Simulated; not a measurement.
**AlCCl (singlet): trial inputs and their diagnosis**

3 inputs are run for AlCCl (singlet) as typed; the log has to tell whether the result can be used and what must change.

Program: an electronic-structure code, Gaussian basis. Level of theory: the settings change from run to run. These are calculated values, not measurements.

20 further runs of the same task are left out: 8 that didn't finish, 12 set aside as unsound or not needed.

## (1) What is computed

The geometry is a PBE0/def2-TZVP stationary point (not a proven minimum) of the parent state, kept for this charge and spin.

3 atoms, charge 0, spin multiplicity 1.

Atoms are counted from 1 here; the program's logs count them from 0.

Bond lengths: Al1–C2 1.945 Å, C2–Cl3 1.645 Å. Angles: Al1–C2–Cl3 180.0°.

## (2) Try 1

Input file in.yaml:

```yaml
crystal:
  periodic: [false, false, false]
  atoms:
    - {symbol: Al, position_ang: [0.000000, 0.000000, 1.845217]}
    - {symbol: C, position_ang: [0.000000, 0.000000, -0.099904]}
    - {symbol: Cl, position_ang: [0.000000, 0.000000, -1.745313]}
basis:
  gaussian: {orbitals: STO-3G}
correlation: {active_space: {ras: {orbitals: [18, 0, 5], electrons: 33, max_holes: 2, max_particles: 2}, fixed_orbitals: true}}
output: {forces: true}
```

On the command line:

```console
$ dft run in.yaml --threads 1 --pin off --events-out ev --progress --plain --max-ram 2393MiB
```

What it wrote:

```text
Functional definition: HF
  name "HF"
  cite "Fock, Z. Phys. 61, 126 (1930) doi:10.1007/BF01340294"
  parent pbe
  exchange = exact_x
  correlation = 0
256 factors; integrals over basis functions are off by at most 2.0e-5 eV
mean field evaluation 1: about -19884.5396 eV, gradient 9.5e0 eV
mean field evaluation 2: about -19884.5910 eV, gradient 9.4e0 eV
mean field evaluation 4: about -19885.2379 eV, gradient 1.0e0 eV
mean field evaluation 8: about -19885.2500 eV, gradient 1.1e-2 eV
mean field evaluation 16: about -19875.6449 eV, gradient 4.4e-2 eV
mean field evaluation 32: about -19876.2521 eV, gradient 4.8e0 eV
mean field -19885.24998933 eV, -730.7694584014 hartree, gradient 2.9e-6 eV, S^2 0.000000; 5 other end points of the search recorded, 0 dependent functions left out
reference -19885.24998933 eV, -730.7694584014 hartree; 18, 18 occupied and 5, 5 virtual orbitals, 256 factors
Error: 33 electrons in 23 orbitals form no window around the highest filled level of the reference
```

Run time: 0.18 s. Hardware: 1 thread of Arm Neoverse V1, shared host.

Diagnosis: The run stopped with an error. The electron count of the restricted space is wrong. To mend it, count the correlated electrons again.

## (3) Try 2

Input file in.yaml:

```yaml
crystal:
  periodic: [false, false, false]
  atoms:
    - {symbol: Al, position_ang: [0.000000, 0.000000, 1.845217]}
    - {symbol: C, position_ang: [0.000000, 0.000000, -0.099904]}
    - {symbol: Cl, position_ang: [0.000000, 0.000000, -1.745313]}
basis:
  gaussian: {orbitals: def2-mTZVP}
correlation: {method: fic_mrcisd_q, electrons: outside_noble_gas, active_space: {window: {electrons: 2, orbitals: 2}, places: [1, 2]}}
```

Launched as before.

What it wrote:

```text
Error: invalid value for `correlation.active_space`: name one of window, places and ras
```

Run time: 0.03 s. Hardware: 1 thread of Arm Neoverse V1, shared host.

What is wrong: The run was refused. The active space is defined twice. Cure: keep one definition.

## (4) Try 3

Input file in.yaml:

```yaml
crystal:
  periodic: [false, false, false]
  atoms:
    - {symbol: Al, position_ang: [0.000000, 0.000000, 1.845217]}
    - {symbol: C, position_ang: [0.000000, 0.000000, -0.099904]}
    - {symbol: Cl, position_ang: [0.000000, 0.000000, -1.745313]}
basis:
  gaussian: {orbitals: cc-pVDZ}
correlation: {method: fic_mrcisd_q, electrons: valence, active_space: {window: {electrons: 2, orbitals: 2}, states: [{multiplicity: 1, irrep: E1u, weights: [1]}]}}
accuracy: high
```

Same command.

What it wrote:

```text
Functional definition: HF
  name "HF"
  cite "Fock, Z. Phys. 61, 126 (1930) doi:10.1007/BF01340294"
  parent pbe
  exchange = exact_x
  correlation = 0
1011 factors; integrals over basis functions are off by at most 3.3e-9 eV
mean field evaluation 1: about -20111.8048 eV, gradient 1.0e1 eV
mean field evaluation 2: about -20112.0267 eV, gradient 1.1e1 eV
mean field evaluation 4: about -20112.7621 eV, gradient 1.9e0 eV
mean field evaluation 8: about -20112.8014 eV, gradient 3.0e-1 eV
mean field evaluation 16: about -20112.8023 eV, gradient 1.4e-8 eV
mean field evaluation 32: about -20112.8023 eV, gradient 1.1e-8 eV
mean field evaluation 64: about -20112.8023 eV, gradient 2.7e-8 eV
mean field -20112.80233421 eV, -739.1318528351 hartree, gradient 2.7e-8 eV, S^2 0.000000; 4 other end points of the search recorded, 0 dependent functions left out; unrestricted orbitals would lower it
reference -20112.80233421 eV, -739.1318528351 hartree; 18, 18 occupied and 32, 32 virtual orbitals, 1011 factors
Error: the irrep E1u is not accepted for these orbitals, which take A1, B1, B2, A2, or 1 to 4
```

Run time: 1.3 s. Hardware: 1 thread of Arm Neoverse V1, shared host.

Diagnosis: The run stopped with an error. The symmetry label isn't in the molecule's group. To mend it, name an irrep that the log lists.

## (5) How the runs ended

| try | level | ended | cause | time |
| --- | --- | --- | --- | --- |
| 1 | CISD/STO-3G | stopped by an error | the electron count of the restricted space is wrong | 0.18 s |
| 2 | MRCISD+Q(2,2)/def2-mTZVP | refused | the active space is defined twice | 0.03 s |
| 3 | MRCISD+Q(2,2)/cc-pVDZ | stopped by an error | the symmetry label isn't in the molecule's group | 1.3 s |

2 stopped by an error, 1 refused.
